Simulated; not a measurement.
# CH₆N₂O₂: one molecule under many settings

Aim: run CH₆N₂O₂ under a spread of inputs, and see what each costs and gives.

Computed with an electronic-structure code, Gaussian basis. Level: the settings change from run to run.

### Step 1. The molecule

The geometry comes from an earlier relaxation with PBE0-D4 in a triple-zeta def2 set; it is a stationary point, not always the lowest conformer.

SMILES `NC(N)(O)O`, 11 atoms, charge 0, spin multiplicity 1.

Atoms are counted from 1 here; the program's logs count them from 0.

Bond lengths: N1–C2 1.440 Å, N1–H6 1.013 Å, N1–H7 1.012 Å, C2–N3 1.440 Å, C2–O4 1.398 Å, C2–O5 1.398 Å, N3–H8 1.013 Å, N3–H9 1.012 Å, O4–H10 0.962 Å, O5–H11 0.962 Å. Angles: C2–N1–H6 108.7°, C2–N1–H7 110.1°, H6–N1–H7 108.4°, N1–C2–N3 107.0°, N1–C2–O4 108.0°, N1–C2–O5 115.5°, N3–C2–O4 115.5°, N3–C2–O5 108.0°, O4–C2–O5 103.1°, C2–N3–H8 108.7°, C2–N3–H9 110.1°, H8–N3–H9 108.4°, C2–O4–H10 106.1°, C2–O5–H11 106.1°.

### Step 2. BHLYP/aug-cc-pVDZ

Options: relativity set to none, the search for lower states set to light.

Input file in.yaml:

```yaml
crystal:
  periodic: [false, false, false]
  atoms:
    - {symbol: N, position_ang: [-0.646112, 1.095357, -0.224203]}
    - {symbol: C, position_ang: [0.152107, -0.103286, -0.199878]}
    - {symbol: N, position_ang: [0.015260, -0.674264, 1.115321]}
    - {symbol: O, position_ang: [1.454424, 0.237824, -0.576238]}
    - {symbol: O, position_ang: [-0.201027, -1.081534, -1.133878]}
    - {symbol: H, position_ang: [-0.721017, 1.416469, -1.181738]}
    - {symbol: H, position_ang: [-1.577159, 0.900611, 0.121956]}
    - {symbol: H, position_ang: [0.704748, -1.407963, 1.224355]}
    - {symbol: H, position_ang: [0.184713, 0.031730, 1.820630]}
    - {symbol: H, position_ang: [1.617107, 1.112186, -0.210331]}
    - {symbol: H, position_ang: [-0.917544, -1.584128, -0.735296]}
basis:
  gaussian: {orbitals: aug-cc-pVDZ}
hamiltonian: {xc: {name: BHLYP}, pseudopotentials: {relativity: none}}
scf: {lower_state_search: light}
output: {forces: true}
```

The run is started by

```console
$ dft run in.yaml --threads 4 --pin off --events-out ev --progress --plain --max-ram 10444MiB
```

What it wrote, shortened:

```text
Functional definition: BHLYP
  name "BHLYP"
  cite "Becke, J. Chem. Phys. 98, 1372 (1993) doi:10.1063/1.464304"
  cite "Becke, Phys. Rev. A 38, 3098 (1988) doi:10.1103/PhysRevA.38.3098"
  cite "Lee, Yang & Parr, Phys. Rev. B 37, 785 (1988) doi:10.1103/PhysRevB.37.785"
[...]
1636 factors; integrals over basis functions are off by at most 7.1e-4 eV
[...]
mean field -8206.03010362 eV, -301.5660440610 hartree, gradient 1.9e-5 eV, S^2 0.000000; 0 other end points of the search recorded, 0 dependent functions left out
[...]
reference -8206.03029603 eV, -301.5660511320 hartree; 21, 21 occupied and 148, 148 virtual orbitals, 1636 factors
Total energy: -8206.03029603 eV, -301.5660511320 hartree
Atom 0 at    -0.646112     1.095357    -0.224203 Å, force    -0.178504    -0.092238    -0.191081 eV/Å
Atom 1 at     0.152107    -0.103286    -0.199878 Å, force     0.030632    -0.020529    -0.042264 eV/Å
Atom 2 at     0.015260    -0.674264     1.115321 Å, force     0.266243     0.033377     0.069985 eV/Å
Atom 3 at     1.454424     0.237824    -0.576238 Å, force    -0.086960     0.415176     0.270643 eV/Å
Atom 4 at    -0.201027    -1.081534    -1.133878 Å, force    -0.353638    -0.119525     0.337474 eV/Å
Atom 5 at    -0.721017     1.416469    -1.181738 Å, force    -0.005947    -0.036871     0.200538 eV/Å
Atom 6 at    -1.577159     0.900611     0.121956 Å, force     0.182703     0.054171    -0.090096 eV/Å
Atom 7 at     0.704748    -1.407963     1.224355 Å, force    -0.147794     0.140073     0.011744 eV/Å
Atom 8 at     0.184713     0.031730     1.820630 Å, force    -0.021424    -0.162467    -0.132624 eV/Å
Atom 9 at     1.617107     1.112186    -0.210331 Å, force     0.035211    -0.372799    -0.175682 eV/Å
Atom 10 at    -0.917544    -1.584128    -0.735296 Å, force     0.279477     0.161632    -0.258637 eV/Å
Dipole moment:    -0.260715     0.174999     0.359894 e Å
```

Wall time 2.8 s (4 threads of Arm Neoverse V2, shared host).

Largest force 0.503 eV/Å, dipole 2.29 D.

### Step 3. PBE-QIDH/6-31G

in.yaml: that of step 2 with these lines changed.

```diff
@@ -15,5 +15,4 @@
 basis:
-  gaussian: {orbitals: aug-cc-pVDZ}
-hamiltonian: {xc: {name: BHLYP}, pseudopotentials: {relativity: none}}
-scf: {lower_state_search: light}
+  gaussian: {orbitals: 6-31G}
+hamiltonian: {xc: {name: PBE-QIDH}}
 output: {forces: true}
```

Same command.

What it wrote, shortened:

```text
Functional definition: PBE-QIDH
  name "PBE-QIDH"
  cite "Brémond, Sancho-García, Pérez-Jiménez & Adamo, J. Chem. Phys. 141, 031101 (2014) doi:10.1063/1.4890314"
  cite "Perdew, Burke & Ernzerhof, Phys. Rev. Lett. 77, 3865 (1996) doi:10.1103/PhysRevLett.77.3865"
[...]
733 factors; integrals over basis functions are off by at most 2.4e-4 eV
[...]
mean field -8184.37120893 eV, -300.7700943620 hartree, gradient 4.9e-6 eV, S^2 0.000000; 0 other end points of the search recorded, 0 dependent functions left out
5 core orbitals not correlated: weight in the atoms' cores, before any rotation towards them, 1.000 or more for the frozen orbitals, at most 0.000 for the correlated occupied ones
reference -8184.37121593 eV, -300.7700946192 hartree; 16, 16 occupied and 36, 36 virtual orbitals, 733 factors
second order -17.08244255 eV of doubles, -0.00000000 eV of singles
[...]
Atom 1 at     0.152107    -0.103286    -0.199878 Å, force    -0.307052     0.206159     0.423940 eV/Å
Atom 2 at     0.015260    -0.674264     1.115321 Å, force     0.723164     0.192477     0.188614 eV/Å
Atom 3 at     1.454424     0.237824    -0.576238 Å, force     0.660849     0.113432    -0.108521 eV/Å
Atom 4 at    -0.201027    -1.081534    -1.133878 Å, force    -0.223229    -0.407308    -0.495720 eV/Å
Atom 5 at    -0.721017     1.416469    -1.181738 Å, force     0.170347     0.295863    -0.008695 eV/Å
Atom 6 at    -1.577159     0.900611     0.121956 Å, force     0.007097     0.206058     0.295378 eV/Å
Atom 7 at     0.704748    -1.407963     1.224355 Å, force    -0.180019    -0.289374     0.022072 eV/Å
Atom 8 at     0.184713     0.031730     1.820630 Å, force    -0.328289     0.009532     0.147997 eV/Å
Atom 9 at     1.617107     1.112186    -0.210331 Å, force     0.395783     0.462255     0.060123 eV/Å
Atom 10 at    -0.917544    -1.584128    -0.735296 Å, force    -0.394251    -0.463205    -0.062190 eV/Å
Dipole moment:    -0.320789     0.215322     0.442820 e Å
```

Run time: 1.6 s. Hardware: 4 threads of Arm Neoverse V2, shared host.

Largest force 0.772 eV/Å, dipole 2.82 D.

### Step 4. RPBE/cc-pVTZ

in.yaml: that of step 3 with these lines changed.

```diff
@@ -15,4 +15,4 @@
 basis:
-  gaussian: {orbitals: 6-31G}
-hamiltonian: {xc: {name: PBE-QIDH}}
+  gaussian: {orbitals: cc-pVTZ}
+hamiltonian: {xc: {name: RPBE}}
 output: {forces: true}
```

Same command.

What it wrote, shortened:

```text
Functional definition: RPBE
  name "RPBE"
  cite "Hammer, Hansen & Nørskov, Phys. Rev. B 59, 7413 (1999) doi:10.1103/PhysRevB.59.7413"
  cite "Perdew, Burke & Ernzerhof, Phys. Rev. Lett. 77, 3865 (1996) doi:10.1103/PhysRevLett.77.3865"
[...]
1208 factors; their error is unknown
[...]
mean field -8211.90235410 eV, -301.7818452860 hartree, gradient 1.1e-5 eV, S^2 0.000000; 0 other end points of the search recorded, 0 dependent functions left out
[...]
reference -8211.90238744 eV, -301.7818465110 hartree; 21, 21 occupied and 213, 213 virtual orbitals, 1208 factors
Total energy: -8211.90238744 eV, -301.7818465110 hartree
Atom 0 at    -0.646112     1.095357    -0.224203 Å, force    -0.105732     0.747683     0.277600 eV/Å
Atom 1 at     0.152107    -0.103286    -0.199878 Å, force    -0.148931     0.100008     0.205617 eV/Å
Atom 2 at     0.015260    -0.674264     1.115321 Å, force    -0.484688    -0.351318     0.537501 eV/Å
Atom 3 at     1.454424     0.237824    -0.576238 Å, force     0.955334    -0.190041    -0.545577 eV/Å
Atom 4 at    -0.201027    -1.081534    -1.133878 Å, force     0.138703    -0.544437    -0.964801 eV/Å
Atom 5 at    -0.721017     1.416469    -1.181738 Å, force    -0.066146     0.096812    -0.328356 eV/Å
Atom 6 at    -1.577159     0.900611     0.121956 Å, force    -0.360122    -0.050129     0.081107 eV/Å
Atom 7 at     0.704748    -1.407963     1.224355 Å, force     0.258128    -0.225703     0.063334 eV/Å
Atom 8 at     0.184713     0.031730     1.820630 Å, force     0.098863     0.225478     0.279541 eV/Å
Atom 9 at     1.617107     1.112186    -0.210331 Å, force     0.064976     0.424813     0.187499 eV/Å
Atom 10 at    -0.917544    -1.584128    -0.735296 Å, force    -0.350384    -0.233165     0.206534 eV/Å
Dipole moment:    -0.232870     0.156308     0.321455 e Å
```

It took 1.8 s on 4 threads of Arm Neoverse V2, shared host.

Largest force 1.116 eV/Å, dipole 2.05 D.

### Step 5. BLYP/aug-cc-pVDZ

Options: atoms shaken by 0.08 Å, D3(BJ) with three-body dispersion.

Input file in.yaml:

```yaml
crystal:
  periodic: [false, false, false]
  atoms:
    - {symbol: N, position_ang: [-0.757882, 1.070990, -0.213169]}
    - {symbol: C, position_ang: [0.209602, -0.195489, -0.115633]}
    - {symbol: N, position_ang: [0.024074, -0.690124, 0.995423]}
    - {symbol: O, position_ang: [1.441159, 0.239539, -0.548195]}
    - {symbol: O, position_ang: [-0.204313, -0.990176, -0.944030]}
    - {symbol: H, position_ang: [-0.758706, 1.514268, -1.151661]}
    - {symbol: H, position_ang: [-1.532276, 1.011998, 0.131646]}
    - {symbol: H, position_ang: [0.729760, -1.510378, 1.100924]}
    - {symbol: H, position_ang: [0.206481, 0.043784, 1.802114]}
    - {symbol: H, position_ang: [1.558243, 1.144175, -0.166305]}
    - {symbol: H, position_ang: [-1.033015, -1.675146, -0.747996]}
basis:
  gaussian: {orbitals: aug-cc-pVDZ}
hamiltonian: {xc: {name: BLYP}, dispersion: d3bjatm}
```

Launched as before.

What it wrote:

```text
Functional definition: BLYP
  name "BLYP"
  cite "Becke, Phys. Rev. A 38, 3098 (1988) doi:10.1103/PhysRevA.38.3098"
  cite "Lee, Yang & Parr, Phys. Rev. B 37, 785 (1988) doi:10.1103/PhysRevB.37.785"
  parameter beta = 0.0042
  parameter a = 0.04918
  parameter b = 0.132
  parameter c = 0.2533
  parameter d = 0.349
  exchange = b88_x(beta = beta)
  correlation = lyp_c(a = a, b = b, c = c, d = d)
1428 factors; their error is unknown
mean field evaluation 1: about -8179.4489 eV, gradient 1.1e2 eV
mean field evaluation 2: about -7974.9853 eV, gradient 2.8e2 eV
mean field evaluation 4: about -8202.5094 eV, gradient 2.7e1 eV
mean field evaluation 8: about -8203.9156 eV, gradient 2.6e-1 eV
mean field evaluation 16: about -8203.8689 eV, gradient 1.9e-4 eV
mean field -8203.86891125 eV, -301.4866217065 hartree, gradient 4.9e-5 eV, S^2 0.000000; 0 other end points of the search recorded, 0 dependent functions left out
reference -8203.86932097 eV, -301.4866367633 hartree; 21, 21 occupied and 148, 148 virtual orbitals, 1428 factors
Total energy: -8204.26926154 eV, -301.5013343081 hartree
```

It took 1.8 s on 4 threads of Arm Neoverse V2, shared host.

(Continued in part 2 of 2.)
